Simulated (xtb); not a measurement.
xtb input (GFN2-xTB):

```bash
xtb mol.xyz --gfn 2 --sp --chrg 1 --uhf 0
```
mol.xyz:
```
8

C     -0.02722303     0.72895618    -0.47628978
O      0.13852339    -0.00099985     0.85340177
C     -0.01983785    -0.72728886    -0.47919468
H      0.87973300     1.27782555    -0.68924446
H     -0.96433607     1.26587880    -0.54528572
H     -0.95145835    -1.27340898    -0.55035106
H      0.89263413    -1.26607727    -0.69431901
H     -0.68239453    -0.00622326     1.38489285
```

Output:

```
-----------------------------------------------------------
     |                   =====================                   |
     |                           x T B                           |
     |                   =====================                   |
     |                         S. Grimme                         |
     |          Mulliken Center for Theoretical Chemistry        |
     |                    University of Bonn                     |
      -----------------------------------------------------------

   xtb is free software: you can redistribute it and/or modify it under
   the terms of the GNU Lesser General Public License as published by
   the Free Software Foundation, either version 3 of the License, or
   (at your option) any later version.

   xtb is distributed in the hope that it will be useful,
   but WITHOUT ANY WARRANTY; without even the implied warranty of
   MERCHANTABILITY or FITNESS FOR A PARTICULAR PURPOSE.  See the
   GNU Lesser General Public License for more details.

   Cite this work as:
   * C. Bannwarth, E. Caldeweyher, S. Ehlert, A. Hansen, P. Pracht,
     J. Seibert, S. Spicher, S. Grimme, WIREs Comput. Mol. Sci., 2020, 11,
     e01493. DOI: 10.1002/wcms.1493

   for GFN2-xTB:
   * C. Bannwarth, S. Ehlert and S. Grimme., J. Chem. Theory Comput., 2019,
     15, 1652-1671. DOI: 10.1021/acs.jctc.8b01176
   for GFN1-xTB:
   * S. Grimme, C. Bannwarth, P. Shushkov, J. Chem. Theory Comput., 2017,
     13, 1989-2009. DOI: 10.1021/acs.jctc.7b00118
   for GFN0-xTB:
   * P. Pracht, E. Caldeweyher, S. Ehlert, S. Grimme, ChemRxiv, 2019, preprint.
     DOI: 10.26434/chemrxiv.8326202.v1
   for GFN-FF:
   * S. Spicher and S. Grimme, Angew. Chem. Int. Ed., 2020, 59, 15665-15673.
     DOI: 10.1002/anie.202004239

   for ALPB and GBSA implicit solvation:
   * S. Ehlert, M. Stahn, S. Spicher, S. Grimme, J. Chem. Theory Comput.,
     2021, 17, 4250-4261. DOI: 10.1021/acs.jctc.1c00471

   for ddCOSMO and CPCM-X implicit solvation:
   * M. Stahn, S. Ehlert, S. Grimme, J. Phys. Chem. A,
     2023, XX, XXXX-XXXX. DOI: 10.1021/acs.jpca.3c04382

   for DFT-D4:
   * E. Caldeweyher, C. Bannwarth and S. Grimme, J. Chem. Phys., 2017,
     147, 034112. DOI: 10.1063/1.4993215
   * E. Caldeweyher, S. Ehlert, A. Hansen, H. Neugebauer, S. Spicher,
     C. Bannwarth and S. Grimme, J. Chem. Phys., 2019, 150, 154122.
     DOI: 10.1063/1.5090222
   * E. Caldeweyher, J.-M. Mewes, S. Ehlert and S. Grimme, Phys. Chem. Chem. Phys.
     2020, 22, 8499-8512. DOI: 10.1039/D0CP00502A

   for sTDA-xTB:
   * S. Grimme and C. Bannwarth, J. Chem. Phys., 2016, 145, 054103.
     DOI: 10.1063/1.4959605

   in the mass-spec context:
   * V. Asgeirsson, C. Bauer and S. Grimme, Chem. Sci., 2017, 8, 4879.
[...]

 SCC (total)                   0 d,  0 h,  0 min,  0.023 sec
 SCC setup                      ...        0 min,  0.000 sec (  0.493%)
 Dispersion                     ...        0 min,  0.000 sec (  0.233%)
 classical contributions        ...        0 min,  0.000 sec (  0.097%)
 integral evaluation            ...        0 min,  0.001 sec (  3.802%)
 iterations                     ...        0 min,  0.011 sec ( 50.257%)
 molecular gradient             ...        0 min,  0.010 sec ( 43.161%)
 printout                       ...        0 min,  0.000 sec (  1.792%)

         :::::::::::::::::::::::::::::::::::::::::::::::::::::
         ::                     SUMMARY                     ::
         :::::::::::::::::::::::::::::::::::::::::::::::::::::
         :: total energy             -10.370257474386 Eh    ::
         :: gradient norm              0.068283123283 Eh/a0 ::
         :: HOMO-LUMO gap              7.931864136137 eV    ::
         ::.................................................::
         :: SCC energy               -10.483139250530 Eh    ::
         :: -> isotropic ES            0.121469296835 Eh    ::
         :: -> anisotropic ES         -0.005607544776 Eh    ::
         :: -> anisotropic XC          0.006934165374 Eh    ::
         :: -> dispersion             -0.001718234971 Eh    ::
         :: repulsion energy           0.112881776144 Eh    ::
         :: add. restraining           0.000000000000 Eh    ::
         :: total charge               1.000000000000 e     ::
         :::::::::::::::::::::::::::::::::::::::::::::::::::::

           -------------------------------------------------
          |                Property Printout                |
           -------------------------------------------------

    * Orbital Energies and Occupations

         #    Occupation            Energy/Eh            Energy/eV
      -------------------------------------------------------------
         1        2.0000           -1.0065035             -27.3884
         2        2.0000           -0.9294632             -25.2920
         3        2.0000           -0.8713270             -23.7100
         4        2.0000           -0.8671150             -23.5954
         5        2.0000           -0.8041480             -21.8820
         6        2.0000           -0.7818168             -21.2743
         7        2.0000           -0.7470505             -20.3283
         8        2.0000           -0.7365080             -20.0414
         9        2.0000           -0.7094618             -19.3054 (HOMO)
        10                         -0.4179712             -11.3736 (LUMO)
        11                         -0.3708902             -10.0924
        12                         -0.1559765              -4.2443
        13                         -0.1461831              -3.9778
        14                         -0.0730834              -1.9887
        15                         -0.0252093              -0.6860
Note: The following floating-point exceptions are signalling: IEEE_DENORMAL
normal termination of xtb
        16                          0.0396183               1.0781
        17                          0.1206687               3.2836
      -------------------------------------------------------------
                  HL-Gap            0.2914906 Eh            7.9319 eV
             Fermi-level           -0.5637165 Eh          -15.3395 eV

     #   Z          covCN         q      C6AA      α(0)
     1   6 C        3.655     0.043    20.142     6.443
     2   8 O        2.454    -0.132    16.265     5.447
     3   6 C        3.655     0.043    20.142     6.443
     4   1 H        0.925     0.176     1.228     1.733
     5   1 H        0.925     0.153     1.373     1.833
     6   1 H        0.925     0.153     1.373     1.833
     7   1 H        0.925     0.176     1.228     1.733
     8   1 H        0.803     0.388     0.507     1.119

 Mol. C6AA /au·bohr⁶  :        332.625672
 Mol. C8AA /au·bohr⁸  :       7149.007626
 Mol. α(0) /au        :         26.581987

Wiberg/Mayer (AO) data.
largest (>0.10) Wiberg bond orders for each atom

 ---------------------------------------------------------------------------
     #   Z sym  total        # sym  WBO       # sym  WBO       # sym  WBO
 ---------------------------------------------------------------------------
     1   6 C    3.782 --     3 C    1.040     5 H    0.961     4 H    0.951
                             2 O    0.826
     2   8 O    2.498 --     8 H    0.836     1 C    0.826     3 C    0.826
     3   6 C    3.782 --     1 C    1.040     6 H    0.961     7 H    0.951
                             2 O    0.826
     4   1 H    0.969 --     1 C    0.951
     5   1 H    0.977 --     1 C    0.961
     6   1 H    0.977 --     3 C    0.961
     7   1 H    0.969 --     3 C    0.951
     8   1 H    0.849 --     2 O    0.836
 ---------------------------------------------------------------------------

Topologies differ in total number of bonds
Writing topology from bond orders to xtbtopo.mol

molecular dipole:
                 x           y           z       tot (Debye)
 q only:       -0.502      -0.002      -0.051
   full:       -0.712      -0.004       0.220       1.895
molecular quadrupole (traceless):
                xx          xy          yy          xz          yz          zz
 q only:       -1.010      -0.005       0.986      -2.342      -0.010       0.024
  q+dip:        1.225       0.009       0.798      -3.439      -0.012      -2.023
   full:        0.066       0.004       0.618      -3.215      -0.014      -0.684

           -------------------------------------------------
          | TOTAL ENERGY              -10.370257474386 Eh   |
          | GRADIENT NORM               0.068283123283 Eh/α |
          | HOMO-LUMO GAP               7.931864136137 eV   |
           -------------------------------------------------

------------------------------------------------------------------------
------------------------------------------------------------------------
 total:
 SCF:
```
